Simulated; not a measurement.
# C5H10O: single points with varied inputs

How do the results and run time of C5H10O respond when the settings are drawn wide?

The runs use an electronic-structure code, Gaussian basis; the settings change from run to run.

1 further run of the same task is left out (it didn't finish).

### Step 1. The relaxed structure

An earlier PBE0-D4 in a triple-zeta def2 set relaxation fixed the geometry.

16 atoms, charge 0, spin multiplicity 1.

Atoms are counted from 1 here; the program's logs count them from 0.

Bond lengths: C1–C2 1.514 Å, C1–H7 1.091 Å, C1–H8 1.091 Å, C1–H9 1.092 Å, C2–C3 1.512 Å, C2–H10 1.097 Å, C2–H11 1.097 Å, C3–O4 1.206 Å, C3–C5 1.512 Å, C5–C6 1.514 Å, C5–H12 1.097 Å, C5–H13 1.097 Å, C6–H14 1.091 Å, C6–H15 1.092 Å, C6–H16 1.091 Å. Angles: C2–C1–H7 110.9°, C2–C1–H8 110.9°, C2–C1–H9 110.8°, H7–C1–H8 107.1°, H7–C1–H9 108.5°, H8–C1–H9 108.5°, C1–C2–C3 113.7°, C1–C2–H10 111.3°, C1–C2–H11 111.4°, C3–C2–H10 107.5°, C3–C2–H11 107.6°, H10–C2–H11 104.9°, C2–C3–O4 121.9°, C2–C3–C5 116.2°, O4–C3–C5 121.9°, C3–C5–C6 113.7°, C3–C5–H12 107.5°, C3–C5–H13 107.6° and more.

### Step 2. CCSD(T)/cc-pVTZ

Options: 4 DIIS vectors.

Contents of in.yaml:

```yaml
crystal:
  periodic: [false, false, false]
  atoms:
    - {symbol: C, position_ang: [-2.248584, -1.109952, -0.496805]}
    - {symbol: C, position_ang: [-0.813068, -0.759337, -0.824256]}
    - {symbol: C, position_ang: [-0.132401, 0.073498, 0.238169]}
    - {symbol: O, position_ang: [-0.699225, 0.401516, 1.251144]}
    - {symbol: C, position_ang: [1.299305, 0.471155, -0.040699]}
    - {symbol: C, position_ang: [1.929651, 1.292549, 1.063307]}
    - {symbol: H, position_ang: [-2.309258, -1.672523, 0.435873]}
    - {symbol: H, position_ang: [-2.850160, -0.208997, -0.367902]}
    - {symbol: H, position_ang: [-2.692372, -1.710884, -1.292741]}
    - {symbol: H, position_ang: [-0.206973, -1.661264, -0.974477]}
    - {symbol: H, position_ang: [-0.741778, -0.211601, -1.771860]}
    - {symbol: H, position_ang: [1.311967, 1.010625, -0.995741]}
    - {symbol: H, position_ang: [1.867916, -0.447699, -0.229215]}
    - {symbol: H, position_ang: [1.368175, 2.212239, 1.233600]}
    - {symbol: H, position_ang: [2.958297, 1.556894, 0.811134]}
    - {symbol: H, position_ang: [1.935608, 0.741183, 2.004667]}
basis:
  gaussian: {orbitals: cc-pVTZ}
hamiltonian: {xc: {name: HF}}
correlation: {method: ccsd_t, diis_vectors: 4}
```

Started as:

```sh
dft run in.yaml --threads 2 --pin off --events-out ev --progress --plain --max-ram 22528MiB --backend cuda --devices 0, --max-vram 18GiB
```

What it wrote:

```text
Functional definition: HF
  name "HF"
  cite "Fock, Z. Phys. 61, 126 (1930) doi:10.1007/BF01340294"
  parent pbe
  exchange = exact_x
  correlation = 0
1810 factors; integrals over basis functions are off by at most 1.0e-3 eV
mean field evaluation 1: about -7345.0784 eV, gradient 4.6e1 eV
mean field evaluation 2: about -7345.3786 eV, gradient 4.6e1 eV
mean field evaluation 4: about -7350.4996 eV, gradient 6.6e0 eV
mean field evaluation 8: about -7350.6290 eV, gradient 5.0e-1 eV
mean field evaluation 16: about -7350.6309 eV, gradient 2.1e-6 eV
mean field -7350.63093300 eV, -270.1307043513 hartree, gradient 2.1e-6 eV, S^2 0.000000; 0 other end points of the search recorded, 0 dependent functions left out
6 core orbitals not correlated: weight in the atoms' cores, before any rotation towards them, 1.000 or more for the frozen orbitals, at most 0.000 for the correlated occupied ones
reference -7350.63093300 eV, -270.1307043513 hartree; 18, 18 occupied and 296, 296 virtual orbitals, 1810 factors
second order -29.64836961 eV of doubles, -0.00000000 eV of singles
cycle   1  -30.13204639 eV  change   -4.8e-1 eV  update   1.2e-1
cycle   2  -30.84706821 eV  change   -7.2e-1 eV  update   3.6e-2
cycle   3  -31.02542507 eV  change   -1.8e-1 eV  update   1.9e-2
cycle   4  -31.01545511 eV  change    1.0e-2 eV  update   4.5e-3
cycle   5  -31.01504085 eV  change    4.1e-4 eV  update   2.1e-3
cycle   6  -31.01608454 eV  change   -1.0e-3 eV  update   6.4e-4
cycle   7  -31.01491447 eV  change    1.2e-3 eV  update   2.5e-4
cycle   8  -31.01529313 eV  change   -3.8e-4 eV  update   1.1e-4
cycle   9  -31.01529611 eV  change   -3.0e-6 eV  update   3.6e-5
cycle  10  -31.01534422 eV  change   -4.8e-5 eV  update   1.5e-5
cycle  11  -31.01537379 eV  change   -3.0e-5 eV  update   6.0e-6
perturbative correction -1.27513846 eV, -0.0468604740 hartree
Total energy: -7382.92144526 eV, -271.3173587893 hartree
```

It took 7 s on 1 × H100 (card shared with other runs) with 2 threads of AMD EPYC 7R13, shared host; peak host memory 0.89 GiB.

T1 0.012.

### Step 3. CCSD/pcseg-2

in.yaml: that of step 2 with these lines changed.

```diff
@@ -20,4 +20,4 @@
 basis:
-  gaussian: {orbitals: cc-pVTZ}
+  gaussian: {orbitals: pcseg-2}
 hamiltonian: {xc: {name: HF}}
-correlation: {method: ccsd_t, diis_vectors: 4}
+correlation: {method: ccsd}
```

The command is unchanged.

What it wrote (excerpt; [...] marks lines left out):

```text
Functional definition: HF
  name "HF"
  cite "Fock, Z. Phys. 61, 126 (1930) doi:10.1007/BF01340294"
  parent pbe
[...]
1861 factors; integrals over basis functions are off by at most 9.5e-4 eV
[...]
mean field -7350.43864087 eV, -270.1236377455 hartree, gradient 1.7e-6 eV, S^2 0.000000; 0 other end points of the search recorded, 0 dependent functions left out
6 core orbitals not correlated: weight in the atoms' cores, before any rotation towards them, 1.000 or more for the frozen orbitals, at most 0.000 for the correlated occupied ones
reference -7350.43864087 eV, -270.1236377455 hartree; 18, 18 occupied and 296, 296 virtual orbitals, 1861 factors
second order -29.26445059 eV of doubles, -0.00000000 eV of singles
cycle   1  -29.77864080 eV  change   -5.1e-1 eV  update   1.2e-1
[...]
cycle   9  -30.64893368 eV  change   -2.8e-5 eV  update   3.1e-5
Total energy: -7381.08757455 eV, -271.2499652837 hartree
```

Run time: 6.5 s. Hardware: 1 × H100 (card shared with other runs) with 2 threads of AMD EPYC 7R13, shared host; peak host memory 0.88 GiB.

T1 0.012.

### Step 4. rPW86-PBE/def2-TZVP

Set apart from the defaults: atoms shaken by 0.15 Å, D3(BJ) dispersion, the search for lower states set to off.

Contents of in.yaml:

```yaml
crystal:
  periodic: [false, false, false]
  atoms:
    - {symbol: C, position_ang: [-2.321615, -1.100926, -0.838839]}
    - {symbol: C, position_ang: [-0.860807, -0.844827, -0.534313]}
    - {symbol: C, position_ang: [-0.258450, -0.015332, 0.276839]}
    - {symbol: O, position_ang: [-0.670767, 0.775418, 1.439721]}
    - {symbol: C, position_ang: [1.252569, 0.144852, -0.007114]}
    - {symbol: C, position_ang: [1.853921, 1.459242, 1.214575]}
    - {symbol: H, position_ang: [-2.386548, -1.829820, 0.676516]}
    - {symbol: H, position_ang: [-2.615979, 0.041293, -0.470358]}
    - {symbol: H, position_ang: [-2.633252, -1.736132, -1.425286]}
    - {symbol: H, position_ang: [-0.097411, -1.481593, -0.965680]}
    - {symbol: H, position_ang: [-0.779588, -0.232403, -1.756891]}
    - {symbol: H, position_ang: [1.350729, 0.956132, -0.742436]}
    - {symbol: H, position_ang: [1.951439, -0.360436, -0.162099]}
    - {symbol: H, position_ang: [1.329199, 2.210847, 1.340481]}
    - {symbol: H, position_ang: [3.110868, 1.602935, 0.894448]}
    - {symbol: H, position_ang: [1.734918, 0.837484, 2.303156]}
basis:
  gaussian: {orbitals: def2-TZVP}
hamiltonian: {xc: {name: rPW86-PBE}, dispersion: d3bj}
scf: {lower_state_search: off}
output: {forces: true}
```

Started as:

```sh
dft run in.yaml --threads 2 --pin off --events-out ev --progress --plain --max-ram 22528MiB --backend cpu
```

What it wrote (excerpt; [...] marks lines left out):

```text
Functional definition: rPW86-PBE
  name "rPW86-PBE"
  cite "Murray, Lee & Langreth, J. Chem. Theory Comput. 5, 2754 (2009) doi:10.1021/ct900365q"
  cite "Perdew, Burke & Ernzerhof, Phys. Rev. Lett. 77, 3865 (1996) doi:10.1103/PhysRevLett.77.3865"
  parent pbe
[...]
1491 factors; their error is unknown
[...]
mean field -7403.14030479 eV, -272.0603881724 hartree, gradient 2.7e-6 eV, S^2 0.000000; 0 other end points of the search recorded, 0 dependent functions left out
[...]
reference -7403.14043427 eV, -272.0603929307 hartree; 24, 24 occupied and 222, 222 virtual orbitals, 1491 factors
Total energy: -7403.49012231 eV, -272.0732437289 hartree
Atom 0 at    -2.321615    -1.100926    -0.838839 Å, force     3.985324     8.021328    14.005503 eV/Å
Atom 1 at    -0.860807    -0.844827    -0.534313 Å, force    -3.204324    -2.592664    -9.850147 eV/Å
[...]
Atom 8 at    -2.633252    -1.736132    -1.425286 Å, force    -3.318860    -5.931053    -6.293876 eV/Å
Atom 9 at    -0.097411    -1.481593    -0.965680 Å, force     0.071506    -1.409649     0.308424 eV/Å
Atom 10 at    -0.779588    -0.232403    -1.756891 Å, force     0.612132    -0.413573     2.412349 eV/Å
Atom 11 at     1.350729     0.956132    -0.742436 Å, force    -0.510407    -0.333831    -0.733744 eV/Å
Atom 12 at     1.951439    -0.360436    -0.162099 Å, force    10.101954    -9.191034    -1.875929 eV/Å
Atom 13 at     1.329199     2.210847     1.340481 Å, force    -5.020725     7.388903     0.254597 eV/Å
Atom 14 at     3.110868     1.602935     0.894448 Å, force    -3.685246    -0.138612     1.064926 eV/Å
Atom 15 at     1.734918     0.837484     2.303156 Å, force     0.795779     1.647194    -2.764591 eV/Å
Dipole moment:     0.161576    -0.349601    -0.849504 e Å
Checks for a lower state left out: stability, starts, cluster_reference, orbital_swaps, neighbouring_geometries, increment
```

Wall time 6.5 s (2 threads of AMD EPYC 7R13, shared host).

Largest force 17.436 eV/Å, dipole 4.48 D.

### Step 5. B97/6-31G*

This run has multiplicity 3, atoms shaken by 0.08 Å.

Contents of in.yaml:

```yaml
crystal:
  periodic: [false, false, false]
  atoms:
    - {symbol: C, position_ang: [-2.259571, -1.244840, -0.298239]}
    - {symbol: C, position_ang: [-0.878278, -0.705488, -0.837987]}
    - {symbol: C, position_ang: [-0.029211, 0.144811, 0.306884]}
    - {symbol: O, position_ang: [-0.801332, 0.391334, 1.238114]}
    - {symbol: C, position_ang: [1.353589, 0.433647, 0.040827]}
    - {symbol: C, position_ang: [1.957696, 1.353742, 1.123732]}
    - {symbol: H, position_ang: [-2.481980, -1.743856, 0.366582]}
    - {symbol: H, position_ang: [-2.791617, -0.263609, -0.419797]}
    - {symbol: H, position_ang: [-2.603678, -1.736826, -1.320862]}
    - {symbol: H, position_ang: [-0.264597, -1.608099, -0.861786]}
    - {symbol: H, position_ang: [-0.813891, -0.178968, -1.675073]}
    - {symbol: H, position_ang: [1.299178, 1.068061, -1.057153]}
    - {symbol: H, position_ang: [1.905718, -0.501274, -0.224597]}
    - {symbol: H, position_ang: [1.331242, 2.185062, 1.231376]}
    - {symbol: H, position_ang: [2.925597, 1.503451, 0.770947]}
    - {symbol: H, position_ang: [1.926261, 0.769552, 2.096334]}
basis:
  gaussian: {orbitals: "6-31G*"}
magnetization: {spin_polarized: true, initial_magnetization: 2}
hamiltonian: {xc: {name: B97}}
```

Same command.

What it wrote (excerpt; [...] marks lines left out):

```text
Functional definition: B97
  name "B97"
  cite "Becke, J. Chem. Phys. 107, 8554 (1997) doi:10.1063/1.475007"
[...]
      + integral(e_c_pw_opposite_spin*poly(b97_u_opposite, cos0, cos1, cos2))
1169 factors; integrals over basis functions are off by at most 6.1e-4 eV
[...]
mean field -7385.64609840 eV, -271.4174879453 hartree, gradient 2.6e-5 eV, S^2 2.006259; 0 other end points of the search recorded, 0 dependent functions left out
reference -7385.64611733 eV, -271.4174886412 hartree; 25, 23 occupied and 85, 87 virtual orbitals, 1169 factors
Total energy: -7385.64611733 eV, -271.4174886412 hartree
```

Wall time 8 s (2 threads of AMD EPYC 7R13, shared host).

⟨S²⟩ 2.006.

### Step 6. wB97/pcseg-2

This run has atoms shaken by 0.08 Å, a point charge of 0.50 e beside it.

Contents of in.yaml:

```yaml
crystal:
  periodic: [false, false, false]
  atoms:
    - {symbol: C, position_ang: [-2.363408, -1.166249, -0.614030]}
    - {symbol: C, position_ang: [-0.719587, -0.686559, -0.761297]}
    - {symbol: C, position_ang: [-0.210882, 0.125557, 0.287847]}
    - {symbol: O, position_ang: [-0.717354, 0.240897, 1.279910]}
    - {symbol: C, position_ang: [1.207833, 0.402285, -0.046691]}
    - {symbol: C, position_ang: [1.868073, 1.278267, 1.003333]}
    - {symbol: H, position_ang: [-2.307505, -1.823064, 0.400906]}
    - {symbol: H, position_ang: [-2.810412, -0.155927, -0.342145]}
    - {symbol: H, position_ang: [-2.785928, -1.706249, -1.262040]}
    - {symbol: H, position_ang: [-0.265313, -1.635463, -0.931868]}
    - {symbol: H, position_ang: [-0.764840, -0.292232, -1.776149]}
    - {symbol: H, position_ang: [1.186608, 0.970970, -0.954262]}
    - {symbol: H, position_ang: [1.835941, -0.433951, -0.203869]}
    - {symbol: H, position_ang: [1.312069, 2.228209, 1.139751]}
    - {symbol: H, position_ang: [2.803125, 1.592188, 0.798268]}
    - {symbol: H, position_ang: [2.005134, 0.829154, 2.007824]}
basis:
  gaussian: {orbitals: pcseg-2, point_charges: [{charge: 0.50, position_ang: [5.907, -0.810, 0.330]}]}
hamiltonian: {xc: {name: wB97}}
output: {forces: true}
```

Started as:

```sh
dft run in.yaml --threads 2 --pin off --events-out ev --progress --plain --max-ram 22528MiB --backend cuda --devices 0, --max-vram 18GiB
```

What it wrote (excerpt; [...] marks lines left out):

```text
Functional definition: wB97
  name "wB97"
  cite "Chai & Head-Gordon, J. Chem. Phys. 128, 084106 (2008) doi:10.1063/1.2834918"
  cite "Becke, J. Chem. Phys. 107, 8554 (1997) doi:10.1063/1.475007"
[...]
  # The coefficients of nought are those of the uniform gas.
[...]
      + integral(e_c_pw_opposite_spin*poly(b97_u_opposite, 1, cos1, cos2, cos3, cos4))
1474 factors; their error is unknown
534 factors; integrals over basis functions are off by at most 2.0e-5 eV
[...]
mean field -7394.21709568 eV, -271.7324662858 hartree, gradient 3.7e-5 eV, S^2 0.000000; 0 other end points of the search recorded, 0 dependent functions left out
[...]
reference -7394.21708087 eV, -271.7324657416 hartree; 24, 24 occupied and 296, 296 virtual orbitals, 1474 factors
Total energy: -7394.21708087 eV, -271.7324657416 hartree
[...]
Atom 6 at    -2.307505    -1.823064     0.400906 Å, force    -0.583080     1.678148    -2.265763 eV/Å
Atom 7 at    -2.810412    -0.155927    -0.342145 Å, force    -0.251676    -1.703420    -0.505857 eV/Å
Atom 8 at    -2.785928    -1.706249    -1.262040 Å, force    -3.002587    -3.844580    -5.861418 eV/Å
Atom 9 at    -0.265313    -1.635463    -0.931868 Å, force     1.236502    -0.561464     0.475154 eV/Å
Atom 10 at    -0.764840    -0.292232    -1.776149 Å, force     0.688433     0.764053     0.074310 eV/Å
Atom 11 at     1.186608     0.970970    -0.954262 Å, force     0.150331     0.233541    -0.866387 eV/Å
Atom 12 at     1.835941    -0.433951    -0.203869 Å, force     0.034550    -1.430569    -0.329883 eV/Å
Atom 13 at     1.312069     2.228209     1.139751 Å, force     0.017133    -0.628439     0.106969 eV/Å
Atom 14 at     2.803125     1.592188     0.798268 Å, force     3.451700     0.924870    -1.431237 eV/Å
Atom 15 at     2.005134     0.829154     2.007824 Å, force    -0.693338    -0.088732    -0.489977 eV/Å
Dipole moment:     0.160835    -0.076514    -0.486846 e Å
```

It took 4.3 s on 1 × H100 (card shared with other runs) with 2 threads of AMD EPYC 7R13, shared host; peak host memory 0.94 GiB.

Largest force 12.827 eV/Å, dipole 2.49 D.

[end of part 1 of 2]
